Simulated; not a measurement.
**Al2 (triplet): correlated methods under varied settings at distance Al1–Al2 = 2.179 Å**

What do other methods and options give for Al2 (triplet) at this geometry, and how long do they take?

Program: an electronic-structure code, Gaussian basis. Level of theory: the settings change from run to run. These are calculated values, not measurements.

22 further runs of the same task are left out: 13 that didn't finish, 9 set aside as unsound or not needed.

### Step 1. The system

The geometry derives from a PBE0/def2-TZVP stationary point (not a proven minimum). One bond is set to the value named and the two fragments are kept rigid.

2 atoms, charge 0, spin multiplicity 3.

Atoms are counted from 1 here; the program's logs count them from 0.

Bond lengths: Al1–Al2 2.179 Å.

As a file:

```
Al    0.0000    0.0000    0.0000
Al    0.0000    0.0000    2.1790
```

### Step 2. CCSDT(Q) on ROHF/6-31G

The input, in.yaml:

```yaml
crystal:
  periodic: [false, false, false]
  atoms:
    - {symbol: Al, position_ang: [0.000000, 0.000000, 0.000000]}
    - {symbol: Al, position_ang: [0.000000, 0.000000, 2.179000]}
basis:
  gaussian: {orbitals: 6-31G}
magnetization: {spin_polarized: false, initial_magnetization: 2}
correlation: {method: ccsdt_q, electrons: outside_noble_gas}
```

The run is started by

```
dft run in.yaml --threads 1 --pin off --events-out ev --progress --plain --max-ram 2393MiB
```

Output, cut to the lines that bear on the results:

```text
Functional definition: HF
  name "HF"
  cite "Fock, Z. Phys. 61, 126 (1930) doi:10.1007/BF01340294"
  parent pbe
[...]
492 factors; integrals over basis functions are off by at most 3.9e-8 eV
[...]
mean field -13161.72502086 eV, -483.6844731791 hartree, gradient 9.8e-7 eV, S^2 2.000000; 14 other end points of the search recorded, 0 dependent functions left out
[...]
determinant -13161.72502086 eV, -483.6844731791 hartree, with singles and doubles -13164.06853009 eV, -483.7705955547 hartree
determinant -13161.41818552 eV, -483.6731971884 hartree, with singles and doubles -13163.42749631 eV, -483.7470379979 hartree
determinant -13159.96643160 eV, -483.6198462155 hartree, with singles and doubles -13161.72821427 eV, -483.6845905346 hartree
determinant -13159.45167466 eV, -483.6009292469 hartree, with singles and doubles -13161.74769446 eV, -483.6853064186 hartree
determinant -13159.27264564 eV, -483.5943500519 hartree, with singles and doubles -13161.42216744 eV, -483.6733435211 hartree
determinant -13158.37639253 eV, -483.5614133574 hartree, with singles and doubles -13160.90682604 eV, -483.6544050738 hartree
determinant -13158.34788719 eV, -483.5603658058 hartree, with singles and doubles -13161.35729293 eV, -483.6709594269 hartree
determinant -13161.55327316 eV, -483.6781615673 hartree, with singles and doubles -13164.05023085 eV, -483.7699230701 hartree
determinant -13161.55327316 eV, -483.6781615673 hartree, with singles and doubles -13164.04974724 eV, -483.7699052978 hartree
determinant -13161.72502086 eV, -483.6844731791 hartree, with singles and doubles -13164.06844889 eV, -483.7705925708 hartree
unrestricted determinant -13162.04419835 eV, -483.6962027355 hartree, S^2 2.6014
10 core orbitals not correlated: weight in the atoms' cores, before any rotation towards them, 1.000 or more for the frozen orbitals, at most 0.000 for the correlated occupied ones
reference -13161.72502086 eV, -483.6844731791 hartree; 4, 2 occupied and 12, 14 virtual orbitals, 492 factors
second order -1.70358811 eV of doubles, -0.02900566 eV of singles
cycle   1  -2.11121537 eV  change   -3.8e-1 eV  update   9.4e-2
[...]
cycle  16  -2.46612146 eV  change    2.9e-7 eV  update   4.4e-7
perturbative correction -0.01155615 eV, -0.0004246807 hartree
Total energy: -13164.20269848 eV, -483.7755261520 hartree
```

Wall time 3.6 s (1 thread of Arm Neoverse V1, shared host).

From the report: correlation -2.4777 eV; T1 0.030; largest double amplitude 0.21.

### Step 3. MP2 on ROHF/cc-pVDZ

The input, in.yaml:

```yaml
crystal:
  periodic: [false, false, false]
  atoms:
    - {symbol: Al, position_ang: [0.000000, 0.000000, 0.000000]}
    - {symbol: Al, position_ang: [0.000000, 0.000000, 2.179000]}
basis:
  gaussian: {orbitals: cc-pVDZ}
magnetization: {spin_polarized: false, initial_magnetization: 2}
correlation: {method: mp2, electrons: valence}
accuracy: high
output: {forces: true}
```

The command is unchanged.

Output, cut to the lines that bear on the results:

```text
Functional definition: HF
  name "HF"
  cite "Fock, Z. Phys. 61, 126 (1930) doi:10.1007/BF01340294"
  parent pbe
[...]
700 factors; integrals over basis functions are off by at most 2.7e-9 eV
[...]
mean field -13163.14032196 eV, -483.7364845350 hartree, gradient 3.8e-8 eV, S^2 2.000000; 9 other end points of the search recorded, 0 dependent functions left out
[...]
unrestricted determinant -13163.43876998 eV, -483.7474522974 hartree, S^2 2.5773
10 core orbitals not correlated: weight in the atoms' cores, before any rotation towards them, 1.000 or more for the frozen orbitals, at most 0.000 for the correlated occupied ones
reference -13163.14032196 eV, -483.7364845350 hartree; 4, 2 occupied and 22, 24 virtual orbitals, 700 factors
second order -2.56846008 eV of doubles, -0.05119709 eV of singles
[...]
Total energy: -13165.75997913 eV, -483.8327551602 hartree
Atom 0 at     0.000000     0.000000     0.000000 Å, force     0.000000     0.000000    -3.702485 eV/Å
Atom 1 at     0.000000     0.000000     2.179000 Å, force     0.000000    -0.000000     3.702485 eV/Å
Dipole moment:     0.000000    -0.000000    -0.000000 e Å
```

Wall time 1.6 s (1 thread of Arm Neoverse V1, shared host).

### Step 4. CCSDT on ROHF/def2-SVPD

The input, in.yaml:

```yaml
crystal:
  periodic: [false, false, false]
  atoms:
    - {symbol: Al, position_ang: [0.000000, 0.000000, 0.000000]}
    - {symbol: Al, position_ang: [0.000000, 0.000000, 2.179000]}
basis:
  gaussian: {orbitals: def2-SVPD}
magnetization: {spin_polarized: false, initial_magnetization: 2}
correlation: {method: ccsdt, electrons: valence, diis_vectors: 1}
```

The command is unchanged.

Output, cut to the lines that bear on the results:

```text
Functional definition: HF
  name "HF"
  cite "Fock, Z. Phys. 61, 126 (1930) doi:10.1007/BF01340294"
  parent pbe
[...]
691 factors; integrals over basis functions are off by at most 8.5e-8 eV
[...]
mean field -13158.68918897 eV, -483.5729084147 hartree, gradient 2.7e-6 eV, S^2 2.000000; 14 other end points of the search recorded, 0 dependent functions left out
[...]
determinant -13158.68918897 eV, -483.5729084147 hartree, with singles and doubles -13162.03260710 eV, -483.6957767647 hartree
determinant -13158.33035677 eV, -483.5597215747 hartree, with singles and doubles -13161.49179874 eV, -483.6759024243 hartree
determinant -13156.89315608 eV, -483.5069054233 hartree, with singles and doubles -13159.64468065 eV, -483.6080220863 hartree
determinant -13156.28040110 eV, -483.4843870932 hartree, with singles and doubles -13159.64302990 eV, -483.6079614223 hartree
[...]
determinant -13158.33035677 eV, -483.5597215747 hartree, with singles and doubles -13161.49172454 eV, -483.6758996974 hartree
determinant -13158.53643264 eV, -483.5672947231 hartree, with singles and doubles -13162.01508922 eV, -483.6951329945 hartree
determinant -13158.53643264 eV, -483.5672947231 hartree, with singles and doubles -13162.01483786 eV, -483.6951237574 hartree
unrestricted determinant -13159.02940883 eV, -483.5854112641 hartree, S^2 2.6139
10 core orbitals not correlated: weight in the atoms' cores, before any rotation towards them, 1.000 or more for the frozen orbitals, at most 0.000 for the correlated occupied ones
reference -13158.68918897 eV, -483.5729084147 hartree; 4, 2 occupied and 34, 36 virtual orbitals, 691 factors
second order -2.64756890 eV of doubles, -0.05487031 eV of singles
cycle   1  -3.13119906 eV  change   -4.3e-1 eV  update   9.9e-2
[...]
cycle  31  -3.61814857 eV  change    2.6e-8 eV  update   4.8e-7
Total energy: -13162.30733753 eV, -483.7058729220 hartree
```

Run time: 15 s. Hardware: 1 thread of Arm Neoverse V1, shared host.

From the report: correlation -3.6181 eV; T1 0.031; largest double amplitude 0.18.

### Step 5. CCSDT on ROHF/aug-cc-pVDZ

The input, in.yaml:

```yaml
crystal:
  periodic: [false, false, false]
  atoms:
    - {symbol: Al, position_ang: [0.000000, 0.000000, 0.000000]}
    - {symbol: Al, position_ang: [0.000000, 0.000000, 2.179000]}
basis:
  gaussian: {orbitals: aug-cc-pVDZ}
magnetization: {spin_polarized: false, initial_magnetization: 2}
correlation: {method: ccsdt, electrons: valence}
```

Same command.

Output, cut to the lines that bear on the results:

```text
Functional definition: HF
  name "HF"
  cite "Fock, Z. Phys. 61, 126 (1930) doi:10.1007/BF01340294"
  parent pbe
[...]
917 factors; integrals over basis functions are off by at most 1.0e-7 eV
[...]
mean field -13163.15691333 eV, -483.7370942567 hartree, gradient 1.1e-6 eV, S^2 2.000000; 14 other end points of the search recorded, 0 dependent functions left out
[...]
determinant -13163.15691333 eV, -483.7370942567 hartree, with singles and doubles -13166.49122845 eV, -483.8596280774 hartree
determinant -13162.77561683 eV, -483.7230818687 hartree, with singles and doubles -13165.91521496 eV, -483.8384599721 hartree
determinant -13161.27081684 eV, -483.6677814892 hartree, with singles and doubles -13164.01916059 eV, -483.7687812590 hartree
determinant -13160.66500251 eV, -483.6455182230 hartree, with singles and doubles -13164.05099687 eV, -483.7699512208 hartree
[...]
determinant -13163.02764940 eV, -483.7323438950 hartree, with singles and doubles -13166.47182301 eV, -483.8589149404 hartree
determinant -13163.02764940 eV, -483.7323438950 hartree, with singles and doubles -13166.46165481 eV, -483.8585412659 hartree
determinant -13163.15691333 eV, -483.7370942567 hartree, with singles and doubles -13166.47679977 eV, -483.8590978331 hartree
unrestricted determinant -13163.46340947 eV, -483.7483577820 hartree, S^2 2.5822
10 core orbitals not correlated: weight in the atoms' cores, before any rotation towards them, 1.000 or more for the frozen orbitals, at most 0.000 for the correlated occupied ones
reference -13163.15691333 eV, -483.7370942567 hartree; 4, 2 occupied and 40, 42 virtual orbitals, 917 factors
second order -2.61568333 eV of doubles, -0.05440011 eV of singles
cycle   1  -3.11168844 eV  change   -4.4e-1 eV  update   9.8e-2
[...]
cycle  17  -3.58582494 eV  change   -3.3e-7 eV  update   2.8e-7
Total energy: -13166.74273827 eV, -483.8688708927 hartree
```

Run time: 18 s. Hardware: 1 thread of Arm Neoverse V1, shared host.

From the report: correlation -3.5858 eV; T1 0.029; largest double amplitude 0.16.

(Continued in part 2 of 2.)
